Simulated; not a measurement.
In r²SCAN in a plane-wave PAW code, BaS in the rock salt structure (Fm-3m) relaxes to a = 6.425 Å. Ba has 6 nearest neighbours from 3.21 Å (octahedral); S has 6 nearest neighbours from 3.21 Å (octahedral). Its formation energy from the elements is -2.43 eV/atom, with no fitted shifts.

It is gapped at this level: 2.58 eV (indirect). The valence maximum lies at Γ and the conduction minimum at X (3 equivalent valleys). HSE06 on the same cell gives 3.14 eV. Gap from r²SCAN with spin–orbit coupling: 2.54 eV. Electrons at the band edge weigh 0.34, 0.34, 1.3 mₑ (principal values).

The bulk modulus is 44.5 GPa. The relaxed-ion elastic constants in GPa are C11 = 98.4, C12 = 17.6, C44 = 19.1. The elastic constants imply a Debye temperature near 254 K. Perturbation theory gives ε∞ = 4.38. Letting the ions move raises it to ε0 = 13.1. Born charges are Ba +2.56, S -2.56 e. The phonon dispersion is stable (no imaginary branch). Without the LO–TO term the highest mode at Γ lies at 146 cm⁻¹. Bader charges are Ba +1.47, S -1.47 e.

Measured, for comparison: gap (eV) 3.88 [optical gap; below room temperature; 113 K; as given in M J Lucero, T M Henderson, G E Scuseria, Journal of Physics Condensed Matter (2012), arXiv:1111.4515] against 2.58 (2.54 with spin–orbit coupling); HSE06 3.14; a (Å) 6.389 [room temperature; as given in M J Lucero, T M Henderson, G E Scuseria, Journal of Physics Condensed Matter (2012), arXiv:1111.4515] against 6.425; ω_TO (cm⁻¹) 150 [temperature not stated; as given in S. C. Rakesh Roshan, N. Yedukondalu, Rajmohan Muthaiah et al., ACS Applied Energy Materials (2021), arXiv:2110.13857] against 146. The calculation is for a static lattice.

Symmetry was held in the r²SCAN relaxation. The references are the lowest solids computed at this level, not always the standard phases. Spin–orbit coupling is left out wherever it is not named.

Potentials: the later of the program's two PAW sets.
